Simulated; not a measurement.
Problem. TiCo (CsCl type, Pm-3m) is relaxed with PBE (plane waves, PAW). What lattice parameters of the conventional cell result?

Solution. a = 2.986 Å.

Measured, for comparison: a (Å) 2.995 [room temperature; as given in arXiv:1910.09660] against 2.986. The calculation is for a static lattice.

The PBE relaxation kept the symmetry of its start. Spin order of the final state: ferromagnetic, chosen from 3 collinear starts compared on coarse meshes (ties went to the first, and starts can fall back to one state), not a proven ground state.

Potentials: the later of the program's two PAW sets.
